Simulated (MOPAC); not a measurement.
Job for MOPAC: PM6 on H2O2 (SMILES OO), a point of a torsion scan.

```
PM6 1SCF PRECISE CHARGE=0 THREADS=1
H2O2

O     -0.65704719 1     0.37180715 1     0.27063691 1
O      0.65013419 1     0.37836776 1    -0.28471301 1
H     -1.12369452 1    -0.37773999 1    -0.11912337 1
H      0.61047190 1    -0.13415726 1    -1.10155963 1
```

It printed:

```
*******************************************************************************
 **                                                                           **
 **                              MOPAC v23.2.5                                **
 **                                                                           **
 *******************************************************************************
 ** MOPAC's Digital Object Identifier: https://doi.org/10.5281/zenodo.6511958 **
 **                                                                           **
 ** Please cite the open-source release paper for use of this MOPAC version:  **
 ** J. E. Moussa and J. J. P. Stewart (2026)                                  **
 ** MOPAC: An open-source semiempirical molecular orbital program             **
 ** J. Open Source Softw., 11(119), 8025, https://doi.org/10.21105/joss.08025 **
 *******************************************************************************

                              PM6 CALCULATION RESULTS

 *******************************************************************************
 *  PM6        - The PM6 Hamiltonian to be used
 *
 *
 *
 *                 CHARGE ON SYSTEM = 0
 *
 *
 *
 *  PRECISE    - TIGHTER CRITERIA TO BE USED
 *  1SCF       - DO 1 SCF AND THEN STOP
 *  THREADS=1  - MULTI-THREADING NOT USED
 *  T=         - A TIME OF 172800.0 SECONDS REQUESTED
 *  DUMP=N     - RESTART FILE WRITTEN EVERY 7200.0 SECONDS REQUESTED
 *******************************************************************************
PM6 1SCF PRECISE CHARGE=0 THREADS=1
 H2O2

   ATOM   CHEMICAL          X               Y               Z
  NUMBER   SYMBOL      (ANGSTROMS)     (ANGSTROMS)     (ANGSTROMS)

     1       O         -0.65704719  *   0.37180715  *   0.27063691  *
     2       O          0.65013419  *   0.37836776  *  -0.28471301  *
     3       H         -1.12369452  *  -0.37773999  *  -0.11912337  *
     4       H          0.61047190  *  -0.13415726  *  -1.10155963  *



          CARTESIAN COORDINATES

    NO.       ATOM           X           Y           Z

     1         O         -0.6570      0.3718      0.2706
     2         O          0.6501      0.3784     -0.2847
     3         H         -1.1237     -0.3777     -0.1191
     4         H          0.6105     -0.1342     -1.1016

 General Reference for PM6:
 "Optimization of Parameters for Semiempirical Methods V: Modification of NDDO Approximations
 and Application to 70 Elements", J. J. P. Stewart, J. Mol. Mod., 13, 1173-1213 (2007)
 URL: https://link.springer.com/article/10.1007/s00894-007-0233-4

           Empirical Formula: H2 O2  =     4 atoms



      MOLECULAR POINT GROUP   :   C2


      RHF CALCULATION, NO. OF DOUBLY OCCUPIED LEVELS = 7


 -------------------------------------------------------------------------------
 PM6 1SCF PRECISE CHARGE=0 THREADS=1
 H2O2



     1SCF WAS SPECIFIED, SO BFGS WAS NOT USED
     SCF FIELD WAS ACHIEVED


                              PM6 CALCULATION
                                                       MOPAC v23.2.5 Linux




          FINAL HEAT OF FORMATION =        -15.51360 KCAL/MOL =     -64.90890 KJ/MOL


          COSMO AREA              =         57.35 SQUARE ANGSTROMS
          COSMO VOLUME            =         38.24 CUBIC ANGSTROMS

          IONIZATION POTENTIAL    =          9.978453 EV
          HOMO LUMO ENERGIES (EV) =         -9.978 -0.157
          NO. OF FILLED LEVELS    =          7
          MOLECULAR WEIGHT        =         34.0146         POINT GROUP:  C2

          MOLECULAR DIMENSIONS (Angstroms)

            Atom       Atom       Distance
            H     4    H     3     2.00795
            H     3    O     1     0.91626
            O     2    O     1     0.22856


          SCF CALCULATIONS        =          1





   ATOM   CHEMICAL          X               Y               Z
  NUMBER   SYMBOL      (ANGSTROMS)     (ANGSTROMS)     (ANGSTROMS)

     1       O         -0.65704719  *   0.37180715  *   0.27063691  *
     2       O          0.65013419  *   0.37836776  *  -0.28471301  *
     3       H         -1.12369452  *  -0.37773999  *  -0.11912337  *
     4       H          0.61047190  *  -0.13415726  *  -1.10155963  *

                             CARTESIAN COORDINATES

   1    O       -0.657047190     0.371807150     0.270636910
   2    O        0.650134190     0.378367760    -0.284713010
   3    H       -1.123694520    -0.377739990    -0.119123370
   4    H        0.610471900    -0.134157260    -1.101559630


           Empirical Formula: H2 O2  =     4 atoms



      MOLECULAR POINT GROUP   :   C2


                  EIGENVALUES
 -30.82718 -29.03817 -19.87645 -16.29276 -14.90301 -13.26595  -9.97845  -0.15688
   3.83860   5.41302


              NET ATOMIC CHARGES AND DIPOLE CONTRIBUTIONS

  ATOM NO.   TYPE          CHARGE      No. of ELECS.   s-Pop       p-Pop
    1          O          -0.259087        6.2591     1.89256     4.36652
    2          O          -0.259082        6.2591     1.89257     4.36652
    3          H           0.259085        0.7409     0.74091
    4          H           0.259084        0.7409     0.74092
 DIPOLE           X         Y         Z       TOTAL
 POINT-CHG.    -0.630    -1.571    -1.502     2.262
 HYBRID        -0.166    -0.414    -0.396     0.597
 SUM           -0.796    -1.985    -1.897     2.859


          ATOMIC ORBITAL ELECTRON POPULATIONS

     Atom    s        px        py        pz
    1  O   1.89256   1.16571   1.56787   1.63295
    2  O   1.89257   1.08793   1.79578   1.48281
    3  H   0.74091
    4  H   0.74092

 **********************
 *                    *
 * JOB ENDED NORMALLY *
 *                    *
 **********************




 == MOPAC DONE ==
```

The run finished.

Cost: about 0.05 core-seconds (a rough figure).
